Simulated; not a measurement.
# AlNH3 (doublet): PBE, r2SCAN, B97M-V, PBE0, B3LYP over vertical spin and charge gaps and displaced geometries, cc-pVDZ, part 2 of 3

Gaussian basis; cc-pVDZ, all electrons in the functionals. Earlier steps stand in the parts before.

## (12) r2SCAN, displaced geometry v1

File in.yaml:

```yaml
crystal:
  periodic: [false, false, false]
  atoms:
    - {symbol: Al, position_ang: [0.002705, 0.004678, 0.592153]}
    - {symbol: N, position_ang: [0.001872, -0.011465, -1.163272]}
    - {symbol: H, position_ang: [0.049836, 1.455110, 1.258264]}
    - {symbol: H, position_ang: [-0.052941, -1.422233, 1.288067]}
    - {symbol: H, position_ang: [-0.095325, 0.001211, -2.232434]}
basis:
  gaussian: {orbitals: cc-pVDZ}
magnetization: {spin_polarized: true, initial_magnetization: 1}
hamiltonian: {xc: {name: r2SCAN}}
output: {forces: true}
```

Launch:

```console
$ dft run in.yaml --threads 1 --pin off --events-out ev --progress --plain --max-ram 2393MiB
```

What it wrote:

```text
Functional definition: r2SCAN
  name "r2SCAN"
  cite "Furness, Kaplan, Ning, Perdew & Sun, J. Phys. Chem. Lett. 11, 8208 (2020) doi:10.1021/acs.jpclett.0c02405"
  cite "Furness, Kaplan, Ning, Perdew & Sun, J. Phys. Chem. Lett. 11, 9248 (2020) doi:10.1021/acs.jpclett.0c03077"
  parent r2scan
  parameter k0 = 0.174
  parameter k1 = 0.065
  parameter a1 = 4.9479
  exchange = r2scan_x(k0 = k0, k1 = k1, a1 = a1)
  correlation = r2scan_c
625 factors; their error is unknown
mean field evaluation 1: about -8123.3877 eV, gradient 4.2e1 eV
mean field evaluation 2: about -8041.7555 eV, gradient 9.0e1 eV
mean field evaluation 4: about -8130.7244 eV, gradient 1.3e1 eV
mean field evaluation 8: about -8132.1791 eV, gradient 9.4e-2 eV
mean field evaluation 16: about -8132.1540 eV, gradient 9.2e-5 eV
mean field -8132.15399538 eV, -298.8511471584 hartree, gradient 2.8e-5 eV, S^2 0.759999; 2 other end points of the search recorded, 0 dependent functions left out
the calculation of the forces begins
reference -8132.15401037 eV, -298.8511477091 hartree; 12, 11 occupied and 35, 36 virtual orbitals, 625 factors
Total energy: -8132.15401037 eV, -298.8511477091 hartree
Atom 0 at     0.002705     0.004678     0.592153 Å, force    -0.067972     0.089004     0.218294 eV/Å
Atom 1 at     0.001872    -0.011465    -1.163272 Å, force    -0.198771     0.035864    -2.601189 eV/Å
Atom 2 at     0.049836     1.455110     1.258264 Å, force     0.022520    -0.134789     0.021110 eV/Å
Atom 3 at    -0.052941    -1.422233     1.288067 Å, force     0.028447     0.044757     0.061554 eV/Å
Atom 4 at    -0.095325     0.001211    -2.232434 Å, force     0.215777    -0.034836     2.300231 eV/Å
Dipole moment:    -0.025618     0.000578    -0.175637 e Å
```

Run time: 4.1 s. Hardware: 1 thread of Arm Neoverse V1, shared host.

From the report: ⟨S²⟩ of the determinant 0.760 (pure doublet: 0.75).

From charge 0, doublet: +0.072 eV.

## (13) r2SCAN, displaced geometry v2

File in.yaml:

```yaml
crystal:
  periodic: [false, false, false]
  atoms:
    - {symbol: Al, position_ang: [0.057088, 0.001957, 0.582694]}
    - {symbol: N, position_ang: [-0.107786, 0.010331, -1.149985]}
    - {symbol: H, position_ang: [-0.031166, 1.385171, 1.305984]}
    - {symbol: H, position_ang: [0.051943, -1.484626, 1.324198]}
    - {symbol: H, position_ang: [-0.051116, -0.096496, -2.247696]}
basis:
  gaussian: {orbitals: cc-pVDZ}
magnetization: {spin_polarized: true, initial_magnetization: 1}
hamiltonian: {xc: {name: r2SCAN}}
output: {forces: true}
```

Launched as before.

What it wrote:

```text
Functional definition: r2SCAN
  name "r2SCAN"
  cite "Furness, Kaplan, Ning, Perdew & Sun, J. Phys. Chem. Lett. 11, 8208 (2020) doi:10.1021/acs.jpclett.0c02405"
  cite "Furness, Kaplan, Ning, Perdew & Sun, J. Phys. Chem. Lett. 11, 9248 (2020) doi:10.1021/acs.jpclett.0c03077"
  parent r2scan
  parameter k0 = 0.174
  parameter k1 = 0.065
  parameter a1 = 4.9479
  exchange = r2scan_x(k0 = k0, k1 = k1, a1 = a1)
  correlation = r2scan_c
625 factors; their error is unknown
mean field evaluation 1: about -8122.4991 eV, gradient 4.3e1 eV
mean field evaluation 2: about -8037.1959 eV, gradient 9.2e1 eV
mean field evaluation 4: about -8129.8693 eV, gradient 1.7e1 eV
mean field evaluation 8: about -8132.0476 eV, gradient 1.2e-1 eV
mean field evaluation 16: about -8132.0226 eV, gradient 8.3e-4 eV
mean field -8132.02261535 eV, -298.8463190312 hartree, gradient 2.5e-5 eV, S^2 0.760261; 2 other end points of the search recorded, 0 dependent functions left out
the calculation of the forces begins
reference -8132.02263033 eV, -298.8463195816 hartree; 12, 11 occupied and 35, 36 virtual orbitals, 625 factors
Total energy: -8132.02263033 eV, -298.8463195816 hartree
Atom 0 at     0.057088     0.001957     0.582694 Å, force    -0.130562    -0.935316     0.912253 eV/Å
Atom 1 at    -0.107786     0.010331    -1.149985 Å, force     0.098590    -0.403356    -3.851768 eV/Å
Atom 2 at    -0.031166     1.385171     1.305984 Å, force     0.074486     0.286717     0.164685 eV/Å
Atom 3 at     0.051943    -1.484626     1.324198 Å, force     0.077869     0.704239    -0.376005 eV/Å
Atom 4 at    -0.051116    -0.096496    -2.247696 Å, force    -0.120384     0.347715     3.150835 eV/Å
Dipole moment:     0.087313     0.003433    -0.217318 e Å
```

It took 4.5 s on 1 thread of Arm Neoverse V1, shared host.

From the report: ⟨S²⟩ of the determinant 0.760 (pure doublet: 0.75).

From charge 0, doublet: +0.204 eV.

## (14) B97M-V, charge 0, doublet

File in.yaml:

```yaml
crystal:
  periodic: [false, false, false]
  atoms:
    - {symbol: Al, position_ang: [0.000000, 0.000000, 0.585096]}
    - {symbol: N, position_ang: [0.000000, 0.000000, -1.159176]}
    - {symbol: H, position_ang: [0.000000, 1.407264, 1.304973]}
    - {symbol: H, position_ang: [0.000000, -1.407264, 1.304973]}
    - {symbol: H, position_ang: [0.000000, 0.000000, -2.164038]}
basis:
  gaussian: {orbitals: cc-pVDZ}
magnetization: {spin_polarized: true, initial_magnetization: 1}
hamiltonian: {xc: {name: B97M-V}}
```

Same command.

What it wrote, cut to the lines that bear on the results:

```text
Functional definition: B97M-V
  name "B97M-V"
  cite "Mardirossian & Head-Gordon, J. Chem. Phys. 142, 074111 (2015) doi:10.1063/1.4907719"
  cite "Becke, J. Chem. Phys. 107, 8554 (1997) doi:10.1063/1.475007"
  cite "Vydrov & Van Voorhis, J. Chem. Phys. 133, 244103 (2010) doi:10.1063/1.3521275"
  # Of w^i u^j: cxij and so on, Table III.
[...]
  gx(w, u) = cx00 + cx01*u + cx02*u^2 + (cx10 + cx11*u)*w
[...]
  gos(w, u) = cos00 + cos01*u + cos03*u^3 + cos10*w + cos32*w^3*u^2
[...]
      + integral(e_c_pw_mod_opposite_spin*gos(b97_w_opposite, b97_u_opposite)) + vv10(b, c)
625 factors; their error is unknown
[...]
mean field -8132.09950285 eV, -298.8491445949 hartree, gradient 1.9e-5 eV, S^2 0.758487; 1 other end points of the search recorded, 0 dependent functions left out
reference -8132.09956009 eV, -298.8491466982 hartree; 12, 11 occupied and 35, 36 virtual orbitals, 625 factors
Total energy: -8132.09956009 eV, -298.8491466982 hartree
```

Run time: 6 s. Hardware: 1 thread of Arm Neoverse V1, shared host.

From the report: ⟨S²⟩ of the determinant 0.758 (pure doublet: 0.75).

## (15) B97M-V, charge 1, singlet

Changes to in.yaml since step 14:

```diff
@@ -10,3 +10,4 @@
   gaussian: {orbitals: cc-pVDZ}
-magnetization: {spin_polarized: true, initial_magnetization: 1}
+total_charge: 1
+magnetization: {spin_polarized: true, initial_magnetization: 0}
 hamiltonian: {xc: {name: B97M-V}}
```

Launched as before.

What it wrote, cut to the lines that bear on the results:

```text
Functional definition: B97M-V
  name "B97M-V"
  cite "Mardirossian & Head-Gordon, J. Chem. Phys. 142, 074111 (2015) doi:10.1063/1.4907719"
  cite "Becke, J. Chem. Phys. 107, 8554 (1997) doi:10.1063/1.475007"
  cite "Vydrov & Van Voorhis, J. Chem. Phys. 133, 244103 (2010) doi:10.1063/1.3521275"
  # Of w^i u^j: cxij and so on, Table III.
[...]
  gx(w, u) = cx00 + cx01*u + cx02*u^2 + (cx10 + cx11*u)*w
[...]
  gos(w, u) = cos00 + cos01*u + cos03*u^3 + cos10*w + cos32*w^3*u^2
[...]
      + integral(e_c_pw_mod_opposite_spin*gos(b97_w_opposite, b97_u_opposite)) + vv10(b, c)
625 factors; their error is unknown
[...]
mean field -8122.11003146 eV, -298.4820382922 hartree, gradient 9.6e-6 eV, S^2 0.842063; 15 other end points of the search recorded, 0 dependent functions left out
reference -8122.11008851 eV, -298.4820403887 hartree; 11, 11 occupied and 36, 36 virtual orbitals, 625 factors
Total energy: -8122.11008851 eV, -298.4820403887 hartree
```

Wall time 45 s (1 thread of Arm Neoverse V1, shared host).

From the report: ⟨S²⟩ of the determinant 0.842 (pure singlet: 0.00). The determinant is far from a pure spin state, so its energy mixes those of several spin states (harmless only where they are near-degenerate, as at dissociation).

From charge 0, doublet: +9.989 eV.

## (16) PBE0, charge 0, doublet

Changes to in.yaml since step 15:

```diff
@@ -10,4 +10,4 @@
   gaussian: {orbitals: cc-pVDZ}
-total_charge: 1
-magnetization: {spin_polarized: true, initial_magnetization: 0}
-hamiltonian: {xc: {name: B97M-V}}
+magnetization: {spin_polarized: true, initial_magnetization: 1}
+hamiltonian: {xc: {name: PBE0}}
+output: {forces: true, orbitals: {seedname: orbitals}}
```

The command is unchanged.

What it wrote:

```text
Functional definition: PBE0
  name "PBE0"
  cite "Adamo & Barone, J. Chem. Phys. 110, 6158 (1999) doi:10.1063/1.478522"
  cite "Perdew, Burke & Ernzerhof, Phys. Rev. Lett. 77, 3865 (1996) doi:10.1103/PhysRevLett.77.3865"
  parent pbe
  parameter a = 0.25
  parameter kappa = 0.804
  parameter beta = 0.06672455060314922
  exchange = (1 - a)*pbe_x(kappa = kappa, mu = beta*pi^2/3) + a*exact_x
  correlation = pbe_c(beta = beta)
446 factors; integrals over basis functions are off by at most 1.4e-3 eV
mean field evaluation 1: about -8120.1394 eV, gradient 4.1e1 eV
mean field evaluation 2: about -8050.3268 eV, gradient 8.6e1 eV
mean field evaluation 4: about -8128.3329 eV, gradient 6.2e0 eV
mean field evaluation 8: about -8128.7929 eV, gradient 8.6e-1 eV
mean field evaluation 16: about -8128.8010 eV, gradient 9.9e-5 eV
mean field -8128.80099923 eV, -298.7279268225 hartree, gradient 6.7e-6 eV, S^2 0.756893; 1 other end points of the search recorded, 0 dependent functions left out
the calculation of the forces begins
reference -8128.80102822 eV, -298.7279278880 hartree; 12, 11 occupied and 35, 36 virtual orbitals, 446 factors
Total energy: -8128.80102822 eV, -298.7279278880 hartree
Atom 0 at     0.000000     0.000000     0.585096 Å, force     0.000000    -0.000000     0.457752 eV/Å
Atom 1 at     0.000000     0.000000    -1.159176 Å, force     0.000000     0.000000    -0.221911 eV/Å
Atom 2 at     0.000000     1.407264     1.304973 Å, force    -0.000000     0.121637     0.046315 eV/Å
Atom 3 at     0.000000    -1.407264     1.304973 Å, force    -0.000000    -0.121637     0.046315 eV/Å
Atom 4 at     0.000000     0.000000    -2.164038 Å, force    -0.000000    -0.000000    -0.328471 eV/Å
Dipole moment:     0.000000    -0.000000    -0.189056 e Å
```

It took 1.9 s on 1 thread of Arm Neoverse V1, shared host.

From the report: ⟨S²⟩ of the determinant 0.757 (pure doublet: 0.75).

## (17) PBE0, charge 0, quartet

Changes to in.yaml since step 16:

```diff
@@ -10,3 +10,3 @@
   gaussian: {orbitals: cc-pVDZ}
-magnetization: {spin_polarized: true, initial_magnetization: 1}
+magnetization: {spin_polarized: true, initial_magnetization: 3}
 hamiltonian: {xc: {name: PBE0}}
```

Same command.

What it wrote:

```text
Functional definition: PBE0
  name "PBE0"
  cite "Adamo & Barone, J. Chem. Phys. 110, 6158 (1999) doi:10.1063/1.478522"
  cite "Perdew, Burke & Ernzerhof, Phys. Rev. Lett. 77, 3865 (1996) doi:10.1103/PhysRevLett.77.3865"
  parent pbe
  parameter a = 0.25
  parameter kappa = 0.804
  parameter beta = 0.06672455060314922
  exchange = (1 - a)*pbe_x(kappa = kappa, mu = beta*pi^2/3) + a*exact_x
  correlation = pbe_c(beta = beta)
446 factors; integrals over basis functions are off by at most 1.4e-3 eV
mean field evaluation 1: about -8123.3508 eV, gradient 1.4e1 eV
mean field evaluation 2: about -8123.1584 eV, gradient 1.5e1 eV
mean field evaluation 4: about -8124.2511 eV, gradient 1.2e0 eV
mean field evaluation 8: about -8124.3340 eV, gradient 3.9e-2 eV
mean field evaluation 16: about -8124.3340 eV, gradient 2.9e-5 eV
mean field -8124.33397578 eV, -298.5637667387 hartree, gradient 3.0e-5 eV, S^2 3.762691; 1 other end points of the search recorded, 0 dependent functions left out
the calculation of the forces begins
reference -8124.33400792 eV, -298.5637679197 hartree; 13, 10 occupied and 34, 37 virtual orbitals, 446 factors
Total energy: -8124.33400792 eV, -298.5637679197 hartree
Atom 0 at     0.000000     0.000000     0.585096 Å, force     0.000000    -0.000000     4.272946 eV/Å
Atom 1 at     0.000000     0.000000    -1.159176 Å, force     0.000000     0.000000    -3.341472 eV/Å
Atom 2 at     0.000000     1.407264     1.304973 Å, force    -0.000000     0.360232    -0.086047 eV/Å
Atom 3 at     0.000000    -1.407264     1.304973 Å, force    -0.000000    -0.360232    -0.086047 eV/Å
Atom 4 at     0.000000     0.000000    -2.164038 Å, force    -0.000000    -0.000000    -0.759380 eV/Å
Dipole moment:     0.000000    -0.000000    -0.876576 e Å
```

Wall time 2 s (1 thread of Arm Neoverse V1, shared host).

From the report: ⟨S²⟩ of the determinant 3.763 (pure quartet: 3.75).

From charge 0, doublet: +4.467 eV.

## (18) PBE0, charge 1, singlet

Changes to in.yaml since step 17:

```diff
@@ -10,4 +10,5 @@
   gaussian: {orbitals: cc-pVDZ}
-magnetization: {spin_polarized: true, initial_magnetization: 3}
+total_charge: 1
+magnetization: {spin_polarized: true, initial_magnetization: 0}
 hamiltonian: {xc: {name: PBE0}}
-output: {forces: true, orbitals: {seedname: orbitals}}
+output: {orbitals: {seedname: orbitals}}
```

Launched as before.

What it wrote, cut to the lines that bear on the results:

```text
Functional definition: PBE0
  name "PBE0"
  cite "Adamo & Barone, J. Chem. Phys. 110, 6158 (1999) doi:10.1063/1.478522"
  cite "Perdew, Burke & Ernzerhof, Phys. Rev. Lett. 77, 3865 (1996) doi:10.1103/PhysRevLett.77.3865"
  parent pbe
[...]
446 factors; integrals over basis functions are off by at most 1.4e-3 eV
[...]
mean field -8118.81831181 eV, -298.3610698264 hartree, gradient 8.6e-6 eV, S^2 0.960940; 8 other end points of the search recorded, 0 dependent functions left out
reference -8118.81834123 eV, -298.3610709075 hartree; 11, 11 occupied and 36, 36 virtual orbitals, 446 factors
Total energy: -8118.81834123 eV, -298.3610709075 hartree
```

Run time: 7.5 s. Hardware: 1 thread of Arm Neoverse V1, shared host.

From the report: ⟨S²⟩ of the determinant 0.961 (pure singlet: 0.00). The determinant is far from a pure spin state, so its energy mixes those of several spin states (harmless only where they are near-degenerate, as at dissociation).

From charge 0, doublet: +9.983 eV.

## (19) PBE0, charge 1, triplet

Changes to in.yaml since step 18:

```diff
@@ -11,4 +11,4 @@
 total_charge: 1
-magnetization: {spin_polarized: true, initial_magnetization: 0}
+magnetization: {spin_polarized: true, initial_magnetization: 2}
 hamiltonian: {xc: {name: PBE0}}
-output: {orbitals: {seedname: orbitals}}
+output: {forces: true, orbitals: {seedname: orbitals}}
```

The command is unchanged.

What it wrote:

```text
Functional definition: PBE0
  name "PBE0"
  cite "Adamo & Barone, J. Chem. Phys. 110, 6158 (1999) doi:10.1063/1.478522"
  cite "Perdew, Burke & Ernzerhof, Phys. Rev. Lett. 77, 3865 (1996) doi:10.1103/PhysRevLett.77.3865"
  parent pbe
  parameter a = 0.25
  parameter kappa = 0.804
  parameter beta = 0.06672455060314922
  exchange = (1 - a)*pbe_x(kappa = kappa, mu = beta*pi^2/3) + a*exact_x
  correlation = pbe_c(beta = beta)
446 factors; integrals over basis functions are off by at most 1.4e-3 eV
mean field evaluation 1: about -8084.3933 eV, gradient 7.4e1 eV
mean field evaluation 2: about -7929.2110 eV, gradient 1.2e2 eV
mean field evaluation 4: about -8108.1660 eV, gradient 3.9e1 eV
mean field evaluation 8: about -8119.2047 eV, gradient 5.0e-1 eV
mean field evaluation 16: about -8119.2653 eV, gradient 1.2e-3 eV
mean field evaluation 32: about -8116.5145 eV, gradient 2.2e0 eV
mean field -8119.26525125 eV, -298.3774945476 hartree, gradient 1.2e-5 eV, S^2 2.014018; 3 other end points of the search recorded, 0 dependent functions left out
the calculation of the forces begins
reference -8119.26528063 eV, -298.3774956276 hartree; 12, 10 occupied and 35, 37 virtual orbitals, 446 factors
Total energy: -8119.26528063 eV, -298.3774956276 hartree
Atom 0 at     0.000000     0.000000     0.585096 Å, force     0.000000    -0.000000     3.779231 eV/Å
Atom 1 at     0.000000     0.000000    -1.159176 Å, force     0.000000     0.000000    -2.162040 eV/Å
Atom 2 at     0.000000     1.407264     1.304973 Å, force    -0.000000     0.237575    -0.201650 eV/Å
Atom 3 at     0.000000    -1.407264     1.304973 Å, force    -0.000000    -0.237575    -0.201650 eV/Å
Atom 4 at     0.000000     0.000000    -2.164038 Å, force    -0.000000    -0.000000    -1.213891 eV/Å
Dipole moment:     0.000000    -0.000000    -0.393590 e Å
```

It took 3.7 s on 1 thread of Arm Neoverse V1, shared host.

From the report: ⟨S²⟩ of the determinant 2.014 (pure triplet: 2.00).

From charge 0, doublet: +9.536 eV.

(Part 2 of 3 ends here.)
